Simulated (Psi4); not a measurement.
# C4H8 (cis-2-butene) at wB97M-V/6-31G(d) (spherical functions)

Aim: the energy change on altering one bond length of C4H8 (cis-2-butene) at wB97M-V/6-31G* (spherical functions), from 2 runs. 

Program for the calculation: Psi4 1.11.

**What was measured.**

NIST CCCBDB quotes, for the gas: dipole moment 0.26 D.

How close the calculation comes is told below.

### 1 The structure to begin with

The species is C4H8 (12 atoms), meant as a singlet with charge 0. As SMILES, `C/C=C\C`. The shape is that of a PBE0-D4/def2-TZVP optimisation.

Bond lengths: C1–C2 1.491 Å, C2–C3 1.330 Å, C3–C4 1.491 Å, C1–H5 1.095 Å, C1–H6 1.095 Å, C1–H7 1.090 Å, C2–H8 1.088 Å, C3–H9 1.088 Å, C4–H10 1.095 Å, C4–H11 1.090 Å, C4–H12 1.095 Å. Some angles: C1–C2–C3 127.6°, C2–C3–C4 127.6°, C1–C2–H8 115.2°, C3–C2–H8 117.2°, C2–C1–H5 110.7°, C2–C1–H6 110.7°, C2–C1–H7 112.9°, C2–C3–H9 117.2°, C4–C3–H9 115.2°, C3–C4–H10 110.7°.

### 2 The energy at wB97M-V/6-31G(d) (spherical functions)

Input file job.in:

```
memory 2200 MB

molecule m {
  C
  C 1 R2
  C 2 R3 1 A3
  C 3 R4 2 A4 1 D4
  H 1 R5 2 A5 3 D5
  H 1 R6 5 A6 2 D6
  H 1 R7 6 A7 5 D7
  H 2 R8 3 A8 4 D8
  H 3 R9 2 A9 8 D9
  H 4 R10 3 A10 9 D10
  H 4 R11 10 A11 3 D11
  H 4 R12 11 A12 10 D12

  R2 = 1.491
  R3 = 1.330213
  A3 = 127.60258
  R4 = 1.490997
  A4 = 127.60539
  D4 = -0.00738
  R5 = 1.094813
  A5 = 110.72591
  D5 = 120.93134
  R6 = 1.094802
  A6 = 106.49782
  D6 = -120.44337
  R7 = 1.089991
  A7 = 107.84562
  D7 = 115.54079
  R8 = 1.08789
  A8 = 117.15469
  D8 = 179.97503
  R9 = 1.087896
  A9 = 117.15483
  D9 = 0.01512
  R10 = 1.094844
  A10 = 110.72179
  D10 = 58.95543
  R11 = 1.090038
  A11 = 107.84637
  D11 = -124.01366
  R12 = 1.094829
  A12 = 107.8486
  D12 = 114.65285
  symmetry c1
  no_reorient
  no_com
}

set puream true
set e_convergence 1e-09
set d_convergence 1e-08
set scf_type pk
set dft_radial_points 99
set dft_spherical_points 590

energy('wb97m-v/6-31G*')
```

Command:

```sh
$ psi4 -n 1 job.in job.out
```

job.out (excerpt; [...] marks lines left out):

```text
[...]
  Running in c1 symmetry.
[...]
  Nuclear repulsion =  117.996742388638680
[...]
  Multiplicity = 1
[...]
  Nalpha       = 16
  Nbeta        = 16
[...]
    Number of basis functions: 72
[...]
   @RKS iter   1:  -156.94723753353179   -6.14671e-01   7.49653e-03 DIIS/ADIIS
[...]
   @RKS iter  10:  -157.11613475717738   -2.92744e-12   5.20876e-09 DIIS
[...]
    Orbital Energies [Eh]
    ---------------------
    Doubly Occupied:
       1A    -10.341012     2A    -10.340241     3A    -10.335472
       4A    -10.335450     5A     -0.913821     6A     -0.836891
       7A     -0.765337     8A     -0.627607     9A     -0.580524
      10A     -0.515847    11A     -0.510215    12A     -0.495886
      13A     -0.477360    14A     -0.452892    15A     -0.420023
      16A     -0.325745
[...]
  @RKS Final Energy:  -157.11613475717738
   => Energetics <=
    Nuclear Repulsion Energy =            117.9967423886386797
    One-Electron Energy =                -443.1662850533509754
    Two-Electron Energy =                 184.8947617402328376
    DFT Exchange-Correlation Energy =     -16.9665349597522130
    Empirical Dispersion Energy =           0.0000000000000000
    VV10 Nonlocal Energy =                  0.1251811270543102
    Total Energy =                       -157.1161347571773774
[...]
 Multipole Moments:
 ------------------------------------------------------------------------------------
     Multipole            Electronic (a.u.)      Nuclear  (a.u.)        Total (a.u.)
 ------------------------------------------------------------------------------------
 L = 1.  Multiply by 2.5417464519 to convert [e a0] to [Debye]
 Dipole X            :          0.0007427           -0.0010805           -0.0003378
 Dipole Y            :          1.0678629           -1.1084083           -0.0405454
 Dipole Z            :          1.3863996           -1.4390428           -0.0526431
 Magnitude           :                                                    0.0664481
[...]
```

It took 3.3 min on 1 thread of Intel Xeon Platinum 8488C (Sapphire Rapids), shared host; peak memory 1.4 GiB.

### 3 The distorted shape at the same level

Input file c4h8.dat:

```
memory 2.2 GB

molecule {
  0 1
  C     -1.005771     1.402821    -0.022947
  C     -0.658311     0.240611     0.844013
  C      0.291919    -0.667899     0.641183
  C      1.244179    -0.748559    -0.503267
  H     -2.048201     1.342701    -0.352097
  H     -0.908301     2.342151     0.530903
  H     -0.378351     1.472331    -0.911537
  H     -1.261011     0.136351     1.743673
  H      0.398409    -1.450519     1.389303
  H      1.119850    -1.844880    -1.109860
  H      1.104579     0.052561    -1.229147
  H      2.279429    -0.704449    -0.149767
  symmetry c1
  no_reorient
  no_com
}

set {
  basis                6-31G*
  puream               true
  e_convergence        1e-09
  d_convergence        1e-08
  scf_type             pk
  dft_radial_points    99
  dft_spherical_points 590
}

energy_value, wavefunction = energy("wb97m-v", return_wfn=True)
```

Command:

```sh
$ psi4 -n 1 c4h8.dat c4h8.out
```

c4h8.out (excerpt; [...] marks lines left out):

```text
[...]
  Running in c1 symmetry.
[...]
  Nuclear repulsion =  117.409394521326149
[...]
  Multiplicity = 1
[...]
  Nalpha       = 16
  Nbeta        = 16
[...]
    Number of basis functions: 72
[...]
   @RKS iter   1:  -156.93381038139771   -6.77947e-01   7.45665e-03 DIIS/ADIIS
[...]
   @RKS iter  11:  -157.10434813837114   -2.18847e-12   9.88651e-09 DIIS
[...]
    Orbital Energies [Eh]
    ---------------------
    Doubly Occupied:
       1A    -10.351971     2A    -10.342684     3A    -10.341900
       4A    -10.336556     5A     -0.914081     6A     -0.833563
       7A     -0.762019     8A     -0.627136     9A     -0.580127
      10A     -0.512863    11A     -0.511294    12A     -0.489232
      13A     -0.471906    14A     -0.449453    15A     -0.421476
      16A     -0.325380
[...]
  @RKS Final Energy:  -157.10434813837114
   => Energetics <=
    Nuclear Repulsion Energy =            117.4093945213261492
    One-Electron Energy =                -441.9976673480492764
    Two-Electron Energy =                 184.2843367053557699
    DFT Exchange-Correlation Energy =     -16.9255104942813119
    Empirical Dispersion Energy =           0.0000000000000000
    VV10 Nonlocal Energy =                  0.1250984772775413
    Total Energy =                       -157.1043481383711367
[...]
 Multipole Moments:
 ------------------------------------------------------------------------------------
     Multipole            Electronic (a.u.)      Nuclear  (a.u.)        Total (a.u.)
 ------------------------------------------------------------------------------------
 L = 1.  Multiply by 2.5417464519 to convert [e a0] to [Debye]
 Dipole X            :          0.8778894           -0.8721105            0.0057789
 Dipole Y            :         -5.0328924            5.1175503            0.0846579
 Dipole Z            :        -10.7270342           10.7059845           -0.0210497
 Magnitude           :                                                    0.0874268
[...]
```

Wall time 3.5 min (1 thread of Intel Xeon Platinum 8488C (Sapphire Rapids), shared host); peak memory 1.4 GiB.

### 4 Results

Level: wB97M-V/6-31G* (spherical functions).

| quantity | value |
| --- | --- |
| first shape: total energy | -157.11613 Eh |
| first shape: dipole moment | 0.17 D |
| first shape: HOMO energy | -8.86 eV |
| first shape: LUMO energy | 3.51 eV |
| first shape: HOMO–LUMO gap | 12.37 eV |
| distorted shape: total energy | -157.10435 Eh |
| distorted shape: dipole moment | 0.22 D |
| distorted shape: HOMO energy | -8.85 eV |
| distorted shape: LUMO energy | 3.35 eV |
| distorted shape: HOMO–LUMO gap | 12.20 eV |
| energy change with the C4–H10 bond stretched from 1.095 to 1.259 Å | 0.321 eV |

With the C4–H10 bond stretched from 1.095 to 1.259 Å the energy rises by 0.32 eV (30.9 kJ/mol). The first shape isn't relaxed at this level, so the change isn't measured from a minimum. Experiment gives 0.26 D for the dipole moment (NIST CCCBDB), so the computed value is 0.09 D (35 %) too low.
